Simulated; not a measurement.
# Al₂H₃+ (triplet): correlated methods under varied settings

Aim: run Al₂H₃+ (triplet) at one geometry under a spread of methods and options, and see what each costs and gives.

Program: an electronic-structure code, Gaussian basis. Level of theory: the settings change from run to run. These are calculated values, not measurements.

24 further runs of the same task are left out: 2 for a known fault of the program, 8 that didn't finish, 14 set aside as unsound or not needed.

### Step 1. What is computed

The geometry is a PBE0/def2-TZVP stationary point (not a proven minimum) of the parent state, kept for this charge and spin.

5 atoms, charge 1, spin multiplicity 3.

Atoms are counted from 1 here; the program's logs count them from 0.

Bond lengths: Al1–Al2 2.456 Å, Al1–H3 1.587 Å, Al1–H4 1.587 Å, Al2–H5 1.589 Å. Angles: Al2–Al1–H3 117.8°, Al2–Al1–H4 117.8°, H3–Al1–H4 124.5°, Al1–Al2–H5 180.0°.

### Step 2. NEVPT2(2,6)/STO-3G

File in.yaml:

```yaml
crystal:
  periodic: [false, false, false]
  atoms:
    - {symbol: Al, position_ang: [0.000000, 0.000000, 1.208018]}
    - {symbol: Al, position_ang: [0.000000, 0.000000, -1.247506]}
    - {symbol: H, position_ang: [0.000000, 1.404177, 1.946978]}
    - {symbol: H, position_ang: [0.000000, -1.404176, 1.946978]}
    - {symbol: H, position_ang: [0.000000, 0.000000, -2.836903]}
basis:
  gaussian: {orbitals: STO-3G, point_charges: [{charge: 1.00, position_ang: [4.171, -0.276, 0.999]}]}
total_charge: 1
magnetization: {spin_polarized: false, initial_magnetization: 2}
correlation: {method: sc_nevpt2, electrons: outside_noble_gas, active_space: {window: {electrons: 2, orbitals: 6}, states: [{multiplicity: 3, weights: [1, 1]}]}}
```

On the command line:

```sh
$ dft run in.yaml --threads 1 --pin off --events-out ev --progress --plain --max-ram 2393MiB
```

The log of the run:

```text
Functional definition: HF
  name "HF"
  cite "Fock, Z. Phys. 61, 126 (1930) doi:10.1007/BF01340294"
  parent pbe
  exchange = exact_x
  correlation = 0
348 factors; integrals over basis functions are off by at most 2.5e-8 eV
mean field evaluation 1: about -13038.9163 eV, gradient 1.2e1 eV
mean field evaluation 2: about -13038.9317 eV, gradient 1.2e1 eV
mean field evaluation 4: about -13040.5921 eV, gradient 1.6e0 eV
mean field evaluation 8: about -13040.5455 eV, gradient 7.4e-1 eV
mean field evaluation 16: about -13041.7419 eV, gradient 1.4e-2 eV
mean field evaluation 32: about -13041.5879 eV, gradient 1.8e0 eV
mean field evaluation 64: about -13040.4925 eV, gradient 6.7e-2 eV
mean field -13041.74192416 eV, -479.2751757027 hartree, gradient 1.6e-6 eV, S^2 2.000000; 9 other end points of the search recorded, 0 dependent functions left out
reference -13041.74192416 eV, -479.2751757027 hartree; 15, 13 occupied and 6, 8 virtual orbitals, 348 factors
state -13041.85603759 eV, -479.2793692939 hartree
state -13041.10275058 eV, -479.2516865069 hartree
state -13041.85603759 eV, -479.2793692939 hartree; corrected -13043.12137995 eV, -479.3258697679 hartree
state -13041.10275058 eV, -479.2516865069 hartree; corrected -13042.33365747 eV, -479.2969215008 hartree
Total energy: -13042.72751871 eV, -479.3113956344 hartree
```

Wall time 0.45 s (1 thread of Arm Neoverse V2, shared host).

From the report: 36 determinants; active occupations (of the averaged states) 1.00, 0.50, 0.50, 0.00, 0.00, 0.00.

### Step 3. HF/6-31G

File in.yaml:

```yaml
crystal:
  periodic: [false, false, false]
  atoms:
    - {symbol: Al, position_ang: [0.000000, 0.000000, 1.208018]}
    - {symbol: Al, position_ang: [0.000000, 0.000000, -1.247506]}
    - {symbol: H, position_ang: [0.000000, 1.404177, 1.946978]}
    - {symbol: H, position_ang: [0.000000, -1.404176, 1.946978]}
    - {symbol: H, position_ang: [0.000000, 0.000000, -2.836903]}
basis:
  gaussian: {orbitals: 6-31G}
total_charge: 1
magnetization: {spin_polarized: true, initial_magnetization: 2}
hamiltonian: {xc: hf}
output: {orbitals: {seedname: orbitals}}
```

Same command.

The log of the run:

```text
Functional definition: HF
  name "HF"
  cite "Fock, Z. Phys. 61, 126 (1930) doi:10.1007/BF01340294"
  parent pbe
  exchange = exact_x
  correlation = 0
372 factors; integrals over basis functions are off by at most 1.5e-4 eV
mean field evaluation 1: about -13199.2329 eV, gradient 7.8e0 eV
mean field evaluation 2: about -13199.2479 eV, gradient 7.8e0 eV
mean field evaluation 4: about -13200.5045 eV, gradient 1.3e0 eV
mean field evaluation 8: about -13200.5958 eV, gradient 1.6e-1 eV
mean field evaluation 16: about -13200.3473 eV, gradient 6.3e-1 eV
mean field evaluation 32: about -13200.5889 eV, gradient 2.9e-1 eV
mean field evaluation 64: about -13200.5726 eV, gradient 1.1e0 eV
mean field -13200.59791273 eV, -485.1130256063 hartree, gradient 2.9e-5 eV, S^2 2.009084; 5 other end points of the search recorded, 0 dependent functions left out
reference -13200.59791273 eV, -485.1130256063 hartree; 15, 13 occupied and 17, 19 virtual orbitals, 372 factors
Total energy: -13200.59791273 eV, -485.1130256063 hartree
```

It took 0.39 s on 1 thread of Arm Neoverse V2, shared host.

From the report: ⟨S²⟩ of the determinant 2.009 (pure triplet: 2.00).

### Step 4. HF/cc-pVDZ

in.yaml, as its differences from that of step 3:

```diff
@@ -9,5 +9,5 @@
 basis:
-  gaussian: {orbitals: 6-31G}
+  gaussian: {orbitals: cc-pVDZ}
 total_charge: 1
-magnetization: {spin_polarized: true, initial_magnetization: 2}
+magnetization: {spin_polarized: false, initial_magnetization: 2}
 hamiltonian: {xc: hf}
```

Launched as before.

The log of the run:

```text
Functional definition: HF
  name "HF"
  cite "Fock, Z. Phys. 61, 126 (1930) doi:10.1007/BF01340294"
  parent pbe
  exchange = exact_x
  correlation = 0
490 factors; integrals over basis functions are off by at most 1.0e-3 eV
mean field evaluation 1: about -13201.0211 eV, gradient 9.9e0 eV
mean field evaluation 2: about -13201.0233 eV, gradient 9.9e0 eV
mean field evaluation 4: about -13202.6313 eV, gradient 1.8e0 eV
mean field evaluation 8: about -13202.7676 eV, gradient 9.3e-5 eV
mean field evaluation 16: about -13202.5497 eV, gradient 8.9e-1 eV
mean field evaluation 32: about -13201.6942 eV, gradient 2.7e0 eV
mean field -13202.76756405 eV, -485.1927588216 hartree, gradient 1.1e-5 eV, S^2 2.000000; 3 other end points of the search recorded, 0 dependent functions left out
reference -13202.76756405 eV, -485.1927588216 hartree; 15, 13 occupied and 36, 38 virtual orbitals, 490 factors
Total energy: -13202.76756405 eV, -485.1927588216 hartree
```

Run time: 0.45 s. Hardware: 1 thread of Arm Neoverse V2, shared host.

### Step 5. CCSDT(Q) on UHF/6-31G*

in.yaml, as its differences from that of step 4:

```diff
@@ -9,6 +9,6 @@
 basis:
-  gaussian: {orbitals: cc-pVDZ}
+  gaussian: {orbitals: "6-31G*"}
 total_charge: 1
-magnetization: {spin_polarized: false, initial_magnetization: 2}
-hamiltonian: {xc: hf}
-output: {orbitals: {seedname: orbitals}}
+magnetization: {spin_polarized: true, initial_magnetization: 2}
+correlation: {method: ccsdt_q, electrons: outside_noble_gas}
+output: {forces: true}
```

The command is unchanged.

The log of the run:

```text
Functional definition: HF
  name "HF"
  cite "Fock, Z. Phys. 61, 126 (1930) doi:10.1007/BF01340294"
  parent pbe
  exchange = exact_x
  correlation = 0
767 factors; integrals over basis functions are off by at most 1.9e-7 eV
mean field evaluation 1: about -13200.1319 eV, gradient 8.7e0 eV
mean field evaluation 2: about -13200.1631 eV, gradient 8.7e0 eV
mean field evaluation 4: about -13201.7162 eV, gradient 1.7e0 eV
mean field evaluation 8: about -13201.8533 eV, gradient 2.2e-1 eV
mean field evaluation 16: about -13201.8568 eV, gradient 2.4e-6 eV
mean field evaluation 32: about -13201.1614 eV, gradient 1.9e-6 eV
mean field evaluation 64: about -13201.1614 eV, gradient 2.3e-6 eV
mean field evaluation 96: about -13201.1614 eV, gradient 1.2e-3 eV
mean field evaluation 128: about -13199.3570 eV, gradient 2.7e-1 eV
mean field evaluation 160: about -13200.0421 eV, gradient 7.5e0 eV
mean field evaluation 192: about -13200.5730 eV, gradient 3.2e-3 eV
mean field evaluation 224: about -13199.3655 eV, gradient 6.3e-2 eV
mean field evaluation 256: about -13197.9591 eV, gradient 2.7e-3 eV
mean field evaluation 288: about -13201.7573 eV, gradient 1.8e0 eV
mean field evaluation 320: about -13199.5674 eV, gradient 1.0e-1 eV
mean field evaluation 352: about -13199.4446 eV, gradient 8.9e0 eV
mean field evaluation 384: about -13201.1614 eV, gradient 2.5e-3 eV
mean field evaluation 416: about -13197.9271 eV, gradient 3.5e-3 eV
mean field evaluation 448: about -13199.3657 eV, gradient 9.6e-4 eV
mean field -13201.85675398 eV, -485.1592871689 hartree, gradient 2.4e-6 eV, S^2 2.010023; 10 other end points of the search recorded, 0 dependent functions left out
determinant -13201.85675398 eV, -485.1592871689 hartree, with singles and doubles -13204.82578718 eV, -485.2683971264 hartree
determinant -13201.16143513 eV, -485.1337346723 hartree, with singles and doubles -13204.08856670 eV, -485.2413047735 hartree
determinant -13200.57302094 eV, -485.1121108498 hartree, with singles and doubles -13203.76510328 eV, -485.2294177121 hartree
determinant -13199.56806420 eV, -485.0751793708 hartree, with singles and doubles -13202.62775578 eV, -485.1876209626 hartree
determinant -13199.36573716 eV, -485.0677439892 hartree, with singles and doubles -13202.50987762 eV, -485.1832890198 hartree
10 core orbitals not correlated: weight in the atoms' cores, before any rotation towards them, 1.000 or more for the frozen orbitals, at most 0.000 for the correlated occupied ones
reference -13201.85675398 eV, -485.1592871689 hartree; 5, 3 occupied and 29, 31 virtual orbitals, 767 factors
second order -2.07620517 eV of doubles, -0.00000000 eV of singles
cycle   1  -2.60179888 eV  change   -5.3e-1 eV  update   8.4e-2
cycle   2  -2.99319805 eV  change   -3.9e-1 eV  update   4.6e-2
cycle   3  -3.06759889 eV  change   -7.4e-2 eV  update   2.3e-2
cycle   4  -3.09109651 eV  change   -2.3e-2 eV  update   1.3e-2
cycle   5  -3.09577042 eV  change   -4.7e-3 eV  update   6.1e-3
cycle   6  -3.09798325 eV  change   -2.2e-3 eV  update   3.1e-3
cycle   7  -3.09863740 eV  change   -6.5e-4 eV  update   1.3e-3
cycle   8  -3.09935630 eV  change   -7.2e-4 eV  update   6.3e-4
cycle   9  -3.09934352 eV  change    1.3e-5 eV  update   2.9e-4
cycle  10  -3.09908952 eV  change    2.5e-4 eV  update   1.3e-4
cycle  11  -3.09910930 eV  change   -2.0e-5 eV  update   6.5e-5
cycle  12  -3.09914155 eV  change   -3.2e-5 eV  update   3.7e-5
cycle  13  -3.09918777 eV  change   -4.6e-5 eV  update   2.0e-5
cycle  14  -3.09919584 eV  change   -8.1e-6 eV  update   1.1e-5
cycle  15  -3.09918290 eV  change    1.3e-5 eV  update   6.8e-6
cycle  16  -3.09917724 eV  change    5.7e-6 eV  update   3.2e-6
cycle  17  -3.09917689 eV  change    3.5e-7 eV  update   1.8e-6
cycle  18  -3.09917804 eV  change   -1.1e-6 eV  update   1.0e-6
cycle  19  -3.09917935 eV  change   -1.3e-6 eV  update   5.3e-7
cycle  20  -3.09917978 eV  change   -4.2e-7 eV  update   2.8e-7
perturbative correction -0.00273289 eV, -0.0001004318 hartree
the calculation of the forces begins
Total energy: -13204.95866664 eV, -485.2732803567 hartree
Atom 0 at     0.000000     0.000000     1.208018 Å, force     0.000000     0.000000     1.799732 eV/Å
Atom 1 at     0.000000     0.000000    -1.247506 Å, force    -0.000000    -0.000000    -0.667868 eV/Å
Atom 2 at     0.000000     1.404177     1.946978 Å, force    -0.000000     0.423131    -0.493316 eV/Å
Atom 3 at     0.000000    -1.404176     1.946978 Å, force     0.000000    -0.423131    -0.493316 eV/Å
Atom 4 at     0.000000     0.000000    -2.836903 Å, force    -0.000000     0.000000    -0.145232 eV/Å
Dipole moment:     0.000000    -0.000000    -0.370627 e Å
```

It took 52 s on 1 thread of Arm Neoverse V2, shared host; peak memory 0.82 GiB.

From the report: ⟨S²⟩ of the determinant 2.010 (pure triplet: 2.00); correlation -3.1019 eV; T1 0.039; largest double amplitude 0.08.

### Step 6. The runs in one table

Where basis and cores are those of an earlier UCCSDT(Q)/cc-pVDZ run (-13206.5185 eV), and the state is the same kind, the miss against it is given.

| level | correlated | functions | energy (eV) | from UCCSDT(Q) (meV) | time |
| --- | --- | --- | --- | --- | --- |
| NEVPT2(2,6)/STO-3G (mean of several states, beside a point charge) | outside noble gas | 21 | -13042.7275 |  | 0.45 s |
| HF/6-31G |  | 32 | -13200.5979 |  | 0.39 s |
| HF/cc-pVDZ |  | 51 | -13202.7676 | 3750.9 | 0.45 s |
| CCSDT(Q) on UHF/6-31G* | outside noble gas | 44 | -13204.9587 |  | 52 s |

### Step 7. What came out

```
quantity                         value
    runs                             4
quickest              HF/6-31G, 0.39 s
 slowest  CCSDT(Q) on UHF/6-31G*, 52 s
```

Total energies in different bases, with other cores or another treatment of relativity can't be set against each other. CCSDT(Q) on UHF/6-31G* took 133 times as long as HF/6-31G; the jobs differ in more than the method. Hartree-Fock, CASSCF and CASCI lack dynamic correlation by design.
